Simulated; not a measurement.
**AlO (quartet): one geometry, many settings at distance Al1–O2 = 3.946 Å**

What do other methods and options give for AlO (quartet) at this geometry, and how long do they take?

The runs use an electronic-structure code, Gaussian basis; the settings change from run to run.

32 further runs of the same task are left out: 10 for a known fault of the program, 16 that didn't finish, 6 set aside as unsound or not needed.

**1. The geometry**

The geometry derives from a PBE0/def2-TZVP stationary point (not a proven minimum). One bond is set to the value named and the two fragments are kept rigid.

2 atoms, charge 0, spin multiplicity 4.

Atoms are counted from 1 here; the program's logs count them from 0.

No contacts short enough for the rule that draws bonds.

Coordinates:

```xyz
2
AlO
Al    0.0000    0.0000    0.0000
O     0.0000    0.0000    3.9460
```

**2. NEVPT2(5,7)/6-31G**

The input, in.yaml:

```yaml
crystal:
  periodic: [false, false, false]
  atoms:
    - {symbol: Al, position_ang: [0.000000, 0.000000, 0.000000]}
    - {symbol: O, position_ang: [0.000000, 0.000000, 3.946000]}
basis:
  gaussian: {orbitals: 6-31G}
magnetization: {spin_polarized: false, initial_magnetization: 3}
correlation: {method: sc_nevpt2, electrons: all, active_space: {window: {electrons: 5, orbitals: 7}}}
accuracy: high
```

Started as:

```sh
dft run in.yaml --threads 1 --pin off --events-out ev --progress --plain --max-ram 2393MiB
```

The program printed:

```text
Functional definition: HF
  name "HF"
  cite "Fock, Z. Phys. 61, 126 (1930) doi:10.1007/BF01340294"
  parent pbe
  exchange = exact_x
  correlation = 0
373 factors; integrals over basis functions are off by at most 4.0e-9 eV
mean field evaluation 1: about -8610.9502 eV, gradient 1.5e1 eV
mean field evaluation 2: about -8610.9505 eV, gradient 1.5e1 eV
mean field evaluation 4: about -8615.2848 eV, gradient 6.4e0 eV
mean field evaluation 8: about -8615.9792 eV, gradient 1.3e0 eV
mean field evaluation 16: about -8615.9936 eV, gradient 2.1e-8 eV
mean field evaluation 32: about -8616.0324 eV, gradient 7.0e-2 eV
mean field evaluation 64: about -8616.0043 eV, gradient 2.4e-1 eV
mean field evaluation 96: about -8615.8234 eV, gradient 5.6e0 eV
mean field evaluation 128: about -8616.0210 eV, gradient 1.1e-1 eV
mean field evaluation 160: about -8616.0321 eV, gradient 3.1e-2 eV
mean field evaluation 192: about -8616.0018 eV, gradient 1.7e-8 eV
mean field evaluation 224: about -8615.0330 eV, gradient 6.8e0 eV
mean field evaluation 256: about -8616.0008 eV, gradient 1.1e-1 eV
mean field -8616.03322438 eV, -316.6333808388 hartree, gradient 7.6e-9 eV, S^2 3.750000; 18 other end points of the search recorded, 0 dependent functions left out
reference -8616.03322438 eV, -316.6333808388 hartree; 12, 9 occupied and 10, 13 virtual orbitals, 373 factors
state -8616.74435290 eV, -316.6595143300 hartree
state -8616.74435290 eV, -316.6595143300 hartree; corrected -8618.29113306 eV, -316.7163574525 hartree
Total energy: -8618.29113306 eV, -316.7163574525 hartree
```

Wall time 3 s (1 thread of Arm Neoverse V2, shared host).

From the report: 130 determinants; active occupations 1.91, 1.00, 1.00, 1.00, 0.04, 0.04, 0.00.

**3. BCCD(T) on ROHF/6-31G***

The input, in.yaml:

```yaml
crystal:
  periodic: [false, false, false]
  atoms:
    - {symbol: Al, position_ang: [0.000000, 0.000000, 0.000000]}
    - {symbol: O, position_ang: [0.000000, 0.000000, 3.946000]}
basis:
  gaussian: {orbitals: "6-31G*"}
magnetization: {spin_polarized: false, initial_magnetization: 3}
hamiltonian: {pseudopotentials: {relativity: none}}
correlation: {method: bccd_t, electrons: valence}
scf: {omitted_lower_state_checks: [cluster_reference]}
output: {forces: true}
```

The command is unchanged.

The program printed, shortened:

```text
Functional definition: HF
  name "HF"
  cite "Fock, Z. Phys. 61, 126 (1930) doi:10.1007/BF01340294"
  parent pbe
[...]
290 factors; integrals over basis functions are off by at most 3.8e-4 eV
[...]
mean field -8616.07123817 eV, -316.6347778200 hartree, gradient 2.0e-6 eV, S^2 3.750000; 18 other end points of the search recorded, 0 dependent functions left out
6 core orbitals not correlated: weight in the atoms' cores, before any rotation towards them, 1.000 or more for the frozen orbitals, at most 0.000 for the correlated occupied ones
reference -8616.07123817 eV, -316.6347778200 hartree; 6, 3 occupied and 22, 25 virtual orbitals, 290 factors
second order -3.48193707 eV of doubles, -0.13093975 eV of singles
cycle   1  -4.21645259 eV  change   -6.0e-1 eV  update   6.4e-2
[...]
cycle   3  -4.44337402 eV  change   -1.2e-8 eV  update   7.2e-9
perturbative correction -0.04299434 eV, -0.0015800128 hartree
[...]
Total energy: -8620.55760653 eV, -316.7996488162 hartree
Atom 0 at     0.000000     0.000000     0.000000 Å, force    -0.000000    -0.000000     0.031090 eV/Å
Atom 1 at     0.000000     0.000000     3.946000 Å, force     0.000000    -0.000000    -0.031090 eV/Å
Dipole moment:    -0.000000    -0.000000     0.046142 e Å
Checks for a lower state left out: cluster_reference
```

Wall time 2.7 s (1 thread of Arm Neoverse V2, shared host).

From the report: correlation -4.4864 eV; largest double amplitude 0.11.

**4. MP2 on UHF/6-31G**

The input, in.yaml:

```yaml
crystal:
  periodic: [false, false, false]
  atoms:
    - {symbol: Al, position_ang: [0.000000, 0.000000, 0.000000]}
    - {symbol: O, position_ang: [0.000000, 0.000000, 3.946000]}
basis:
  gaussian: {orbitals: 6-31G}
magnetization: {spin_polarized: true, initial_magnetization: 3}
correlation: {method: mp2, electrons: all}
```

The command is unchanged.

The program printed, shortened:

```text
Functional definition: HF
  name "HF"
  cite "Fock, Z. Phys. 61, 126 (1930) doi:10.1007/BF01340294"
  parent pbe
[...]
213 factors; integrals over basis functions are off by at most 3.9e-4 eV
[...]
mean field -8616.09347265 eV, -316.6355949220 hartree, gradient 3.1e-6 eV, S^2 3.754313; 18 other end points of the search recorded, 0 dependent functions left out
reference -8616.09347265 eV, -316.6355949220 hartree; 12, 9 occupied and 10, 13 virtual orbitals, 213 factors
second order -1.93822438 eV of doubles, -0.00000000 eV of singles
Total energy: -8618.03169703 eV, -316.7068233540 hartree
```

It took 0.39 s on 1 thread of Arm Neoverse V2, shared host.

From the report: ⟨S²⟩ of the determinant 3.754 (pure quartet: 3.75).

**5. CCSD on ROHF/6-31G***

The input, in.yaml:

```yaml
crystal:
  periodic: [false, false, false]
  atoms:
    - {symbol: Al, position_ang: [0.000000, 0.000000, 0.000000]}
    - {symbol: O, position_ang: [0.000000, 0.000000, 3.946000]}
basis:
  gaussian: {orbitals: "6-31G*"}
magnetization: {spin_polarized: false, initial_magnetization: 3}
correlation: {method: ccsd, electrons: outside_noble_gas}
```

Same command.

The program printed, shortened:

```text
Functional definition: HF
  name "HF"
  cite "Fock, Z. Phys. 61, 126 (1930) doi:10.1007/BF01340294"
  parent pbe
[...]
290 factors; integrals over basis functions are off by at most 3.8e-4 eV
[...]
mean field -8616.07123817 eV, -316.6347778200 hartree, gradient 2.0e-6 eV, S^2 3.750000; 20 other end points of the search recorded, 0 dependent functions left out
[...]
determinant -8616.07123817 eV, -316.6347778200 hartree, with singles and doubles -8620.51578614 eV, -316.7981119452 hartree
determinant -8616.03884245 eV, -316.6335872990 hartree, with singles and doubles -8620.47736182 eV, -316.7966998774 hartree
determinant -8616.03052123 eV, -316.6332814999 hartree, with singles and doubles -8620.46947745 eV, -316.7964101321 hartree
determinant -8615.99397268 eV, -316.6319383654 hartree, with singles and doubles -8620.43658861 eV, -316.7952014898 hartree
[...]
determinant -8616.07123817 eV, -316.6347778200 hartree, with singles and doubles -8620.51590839 eV, -316.7981164379 hartree
determinant -8616.03884245 eV, -316.6335872990 hartree, with singles and doubles -8620.47732476 eV, -316.7966985154 hartree
determinant -8616.03052123 eV, -316.6332814999 hartree, with singles and doubles -8620.46946557 eV, -316.7964096956 hartree
determinant -8615.99397268 eV, -316.6319383654 hartree, with singles and doubles -8620.43659109 eV, -316.7952015807 hartree
determinant -8615.97215367 eV, -316.6311365316 hartree, with singles and doubles -8620.42292522 eV, -316.7946993694 hartree
6 core orbitals not correlated: weight in the atoms' cores, before any rotation towards them, 1.000 or more for the frozen orbitals, at most 0.000 for the correlated occupied ones
reference -8616.07123817 eV, -316.6347778200 hartree; 6, 3 occupied and 22, 25 virtual orbitals, 290 factors
second order -3.48193707 eV of doubles, -0.13093975 eV of singles
cycle   1  -4.44467274 eV  change   -2.5e-6 eV  update   5.0e-6
Total energy: -8620.51591091 eV, -316.7981165305 hartree
```

It took 2.4 s on 1 thread of Arm Neoverse V2, shared host.

From the report: correlation -4.4447 eV; T1 0.018; largest double amplitude 0.11.

**6. NEVPT2(5,6)/def2-mTZVP**

The input, in.yaml:

```yaml
crystal:
  periodic: [false, false, false]
  atoms:
    - {symbol: Al, position_ang: [0.000000, 0.000000, 0.000000]}
    - {symbol: O, position_ang: [0.000000, 0.000000, 3.946000]}
basis:
  gaussian: {orbitals: def2-mTZVP}
magnetization: {spin_polarized: false, initial_magnetization: 3}
correlation: {method: sc_nevpt2, electrons: outside_noble_gas, active_space: {window: {electrons: 5, orbitals: 6}}}
scf: {lower_state_search: off}
```

Same command.

The program printed, shortened:

```text
Functional definition: HF
  name "HF"
  cite "Fock, Z. Phys. 61, 126 (1930) doi:10.1007/BF01340294"
  parent pbe
[...]
402 factors; integrals over basis functions are off by at most 2.8e-4 eV
[...]
mean field -8617.28175899 eV, -316.6792636397 hartree, gradient 2.4e-6 eV, S^2 3.750000; 0 other end points of the search recorded, 0 dependent functions left out
reference -8617.28175899 eV, -316.6792636397 hartree; 12, 9 occupied and 34, 37 virtual orbitals, 402 factors
state -8617.93108241 eV, -316.7031258351 hartree
state -8617.93108241 eV, -316.7031258351 hartree; corrected -8621.49737930 eV, -316.8341848283 hartree
Total energy: -8621.49737930 eV, -316.8341848283 hartree
Checks for a lower state left out: stability, starts, cluster_reference, orbital_swaps, neighbouring_geometries, increment
```

It took 0.51 s on 1 thread of Arm Neoverse V2, shared host.

From the report: 22 determinants; active occupations 1.91, 1.00, 1.00, 1.00, 0.04, 0.04.

**7. CCSD on ROHF/def2-SVPD**

The input, in.yaml:

```yaml
crystal:
  periodic: [false, false, false]
  atoms:
    - {symbol: Al, position_ang: [0.000000, 0.000000, 0.000000]}
    - {symbol: O, position_ang: [0.000000, 0.000000, 3.946000]}
basis:
  gaussian: {orbitals: def2-SVPD}
magnetization: {spin_polarized: false, initial_magnetization: 3}
hamiltonian: {pseudopotentials: {relativity: none}}
correlation: {method: ccsd, electrons: valence}
```

Same command.

The program printed, shortened:

```text
Functional definition: HF
  name "HF"
  cite "Fock, Z. Phys. 61, 126 (1930) doi:10.1007/BF01340294"
  parent pbe
[...]
433 factors; integrals over basis functions are off by at most 2.2e-4 eV
[...]
mean field -8612.57189760 eV, -316.5061794258 hartree, gradient 5.6e-7 eV, S^2 3.750000; 22 other end points of the search recorded, 0 dependent functions left out
[...]
determinant -8612.57189760 eV, -316.5061794258 hartree, with singles and doubles -8617.46045781 eV, -316.6858307000 hartree
determinant -8612.55382939 eV, -316.5055154314 hartree, with singles and doubles -8617.44142433 eV, -316.6851312324 hartree
determinant -8612.54444254 eV, -316.5051704712 hartree, with singles and doubles -8617.43248935 eV, -316.6848028779 hartree
determinant -8612.52008586 eV, -316.5042753796 hartree, with singles and doubles -8617.41691159 eV, -316.6842304060 hartree
[...]
determinant -8612.57189760 eV, -316.5061794258 hartree, with singles and doubles -8617.47918197 eV, -316.6865188001 hartree
determinant -8612.55382939 eV, -316.5055154314 hartree, with singles and doubles -8617.46221195 eV, -316.6858951636 hartree
determinant -8612.54444254 eV, -316.5051704712 hartree, with singles and doubles -8617.45311921 eV, -316.6855610113 hartree
determinant -8612.52008586 eV, -316.5042753796 hartree, with singles and doubles -8617.43705093 eV, -316.6849705132 hartree
determinant -8612.48257750 eV, -316.5028969727 hartree, with singles and doubles -8617.40279034 eV, -316.6837114595 hartree
6 core orbitals not correlated: weight in the atoms' cores, before any rotation towards them, 1.000 or more for the frozen orbitals, at most 0.000 for the correlated occupied ones
reference -8612.57189760 eV, -316.5061794258 hartree; 6, 3 occupied and 35, 38 virtual orbitals, 433 factors
second order -3.86016153 eV of doubles, -0.15954784 eV of singles
cycle   1  -4.90728543 eV  change   -1.1e-6 eV  update   3.6e-6
Total energy: -8617.47918302 eV, -316.6865188390 hartree
```

Wall time 7.5 s (1 thread of Arm Neoverse V2, shared host).

From the report: correlation -4.9073 eV; T1 0.022; largest double amplitude 0.11.

**8. CISDT/STO-3G**

The input, in.yaml:

```yaml
crystal:
  periodic: [false, false, false]
  atoms:
    - {symbol: Al, position_ang: [0.000000, 0.000000, 0.000000]}
    - {symbol: O, position_ang: [0.000000, 0.000000, 3.946000]}
basis:
  gaussian: {orbitals: STO-3G}
magnetization: {spin_polarized: false, initial_magnetization: 3}
correlation: {active_space: {ras: {orbitals: [3, 3, 2], electrons: 9, max_holes: 3, max_particles: 3}, fixed_orbitals: true}}
output: {forces: true}
```

Launched as before.

The program printed, shortened:

```text
Functional definition: HF
  name "HF"
  cite "Fock, Z. Phys. 61, 126 (1930) doi:10.1007/BF01340294"
  parent pbe
[...]
153 factors; integrals over basis functions are off by at most 8.2e-6 eV
[...]
mean field -8507.98551939 eV, -312.6627009179 hartree, gradient 3.2e-9 eV, S^2 3.750000; 20 other end points of the search recorded, 0 dependent functions left out
reference -8507.98551939 eV, -312.6627009179 hartree; 12, 9 occupied and 2, 5 virtual orbitals, 153 factors
state -8508.68386193 eV, -312.6883645329 hartree
[...]
Total energy: -8508.68386193 eV, -312.6883645329 hartree
Atom 0 at     0.000000     0.000000     0.000000 Å, force     0.000000     0.000000     0.010754 eV/Å
Atom 1 at     0.000000     0.000000     3.946000 Å, force    -0.000000    -0.000000    -0.010754 eV/Å
Dipole moment:    -0.000000    -0.000000     0.001618 e Å
```

Wall time 0.27 s (1 thread of Arm Neoverse V2, shared host).

From the report: 323 determinants.

**9. MRCISD+Q(13,8)/6-31G**

The input, in.yaml:

```yaml
crystal:
  periodic: [false, false, false]
  atoms:
    - {symbol: Al, position_ang: [0.000000, 0.000000, 0.000000]}
    - {symbol: O, position_ang: [0.000000, 0.000000, 3.946000]}
basis:
  gaussian: {orbitals: 6-31G}
magnetization: {spin_polarized: false, initial_magnetization: 3}
correlation: {method: fic_mrcisd_q, electrons: all, active_space: {window: {electrons: 13, orbitals: 8}}}
```

Same command.

The program printed, shortened:

```text
Functional definition: HF
  name "HF"
  cite "Fock, Z. Phys. 61, 126 (1930) doi:10.1007/BF01340294"
  parent pbe
[...]
213 factors; integrals over basis functions are off by at most 3.9e-4 eV
[...]
mean field -8616.03315904 eV, -316.6333784379 hartree, gradient 1.2e-6 eV, S^2 3.750000; 16 other end points of the search recorded, 0 dependent functions left out
reference -8616.03315904 eV, -316.6333784379 hartree; 12, 9 occupied and 10, 13 virtual orbitals, 213 factors
state -8616.03341801 eV, -316.6333879548 hartree
contracted CI cycle   1: correlation 0.00000000 eV, 0.0000000000 hartree, residual 1.39e1 eV
contracted CI cycle   2: correlation -2.31161895 eV, -0.0849504295 hartree, residual 3.14e0 eV
contracted CI cycle   3: correlation -2.42192534 eV, -0.0890041146 hartree, residual 1.26e0 eV
contracted CI cycle   4: correlation -2.43456062 eV, -0.0894684526 hartree, residual 2.39e-1 eV
contracted CI cycle   5: correlation -2.43528255 eV, -0.0894949829 hartree, residual 7.90e-2 eV
contracted CI cycle   6: correlation -2.43532354 eV, -0.0894964893 hartree, residual 1.48e-2 eV
contracted CI cycle   7: correlation -2.43532598 eV, -0.0894965791 hartree, residual 4.65e-3 eV
contracted CI cycle   8: correlation -2.43532624 eV, -0.0894965885 hartree, residual 2.91e-3 eV
contracted CI cycle   9: correlation -2.43532633 eV, -0.0894965919 hartree, residual 9.93e-4 eV
state -8616.03341801 eV, -316.6333879548 hartree; corrected -8618.61824570 eV, -316.7283786202 hartree
WARN: 5 active orbitals are nearly empty or full. The corrections depend on them more than the energy does, and are more stable in an active space without them
Total energy: -8618.61824570 eV, -316.7283786202 hartree
```

Wall time 2.4 s (1 thread of Arm Neoverse V2, shared host).

From the report: 9 determinants; active occupations 2.00, 2.00, 2.00, 2.00, 2.00, 1.00, 1.00, 1.00. The report marks this result as in doubt.

**10. NEVPT4(SD)(9,8)/6-31G**

in.yaml: that of step 9 with these lines changed.

```diff
@@ -8,2 +8,3 @@
 magnetization: {spin_polarized: false, initial_magnetization: 3}
-correlation: {method: fic_mrcisd_q, electrons: all, active_space: {window: {electrons: 13, orbitals: 8}}}
+correlation: {method: fic_nevpt4_sd, electrons: outside_noble_gas, active_space: {window: {electrons: 9, orbitals: 8}}}
+accuracy: high
```

Same command.

The program printed, shortened:

```text
Functional definition: HF
  name "HF"
  cite "Fock, Z. Phys. 61, 126 (1930) doi:10.1007/BF01340294"
  parent pbe
[...]
373 factors; integrals over basis functions are off by at most 4.0e-9 eV
[...]
mean field -8616.03322438 eV, -316.6333808388 hartree, gradient 7.6e-9 eV, S^2 3.750000; 18 other end points of the search recorded, 0 dependent functions left out
reference -8616.03322438 eV, -316.6333808388 hartree; 12, 9 occupied and 10, 13 virtual orbitals, 373 factors
state -8616.83654269 eV, -316.6629022422 hartree
state -8616.83654269 eV, -316.6629022422 hartree; corrected -8618.34464393 eV, -316.7183239408 hartree
state -8616.70502303 eV, -316.6580689838 hartree
state -8616.70502303 eV, -316.6580689838 hartree; corrected -8618.38193170 eV, -316.7196942407 hartree
state -8616.70502303 eV, -316.6580689838 hartree; corrected -8618.38193170 eV, -316.7196942407 hartree
state -8616.68392064 eV, -316.6572934852 hartree
state -8616.68392064 eV, -316.6572934852 hartree; corrected -8618.42355990 eV, -316.7212240489 hartree
state -8616.68392064 eV, -316.6572934852 hartree; corrected -8618.42355990 eV, -316.7212240489 hartree
WARN: the results are in doubt because another end's mean lies 0.153 eV lower, and its corrected mean 0.079 eV higher
Total energy: -8618.42355990 eV, -316.7212240489 hartree
In doubt: another end's mean lies 0.153 eV lower, and its corrected mean 0.079 eV higher
```

Run time: 13 s. Hardware: 1 thread of Arm Neoverse V2, shared host.

From the report: 392 determinants; active occupations 2.00, 2.00, 1.91, 1.00, 1.00, 1.00, 0.04, 0.04. Mind the lines of doubt at the end of the log.

**11. The runs in one table**

Where basis and cores are those of an earlier FCI/6-31G run (-8618.4972 eV), and the state is the same kind, the miss against it is given. † marks a result that the program doubts.

```tsv
level	correlated	functions	energy (eV)	from FCI (meV)	time
NEVPT2(5,7)/6-31G	all	22	-8618.2911		3 s
BCCD(T) on ROHF/6-31G*	valence	34	-8620.5576		2.7 s
MP2 on UHF/6-31G	all	22	-8618.0317		0.39 s
CCSD on ROHF/6-31G*	outside noble gas	34	-8620.5159		2.4 s
NEVPT2(5,6)/def2-mTZVP	outside noble gas	46	-8621.4974		0.51 s
CCSD on ROHF/def2-SVPD	valence	47	-8617.4792		7.5 s
CISDT/STO-3G	valence	14	-8508.6839		0.27 s
MRCISD+Q(13,8)/6-31G †	all	22	-8618.6182		2.4 s
NEVPT4(SD)(9,8)/6-31G †	outside noble gas	22	-8618.4236	73.6	13 s
```

**12. What came out**

```
quantity                          value
    runs                              9
quickest           CISDT/STO-3G, 0.27 s
 slowest  NEVPT4(SD)(9,8)/6-31G †, 13 s
```

In words: Total energies in different bases, with other cores or another treatment of relativity can't be set against each other. NEVPT4(SD)(9,8)/6-31G † took 46 times as long as CISDT/STO-3G; the jobs differ in more than the method.
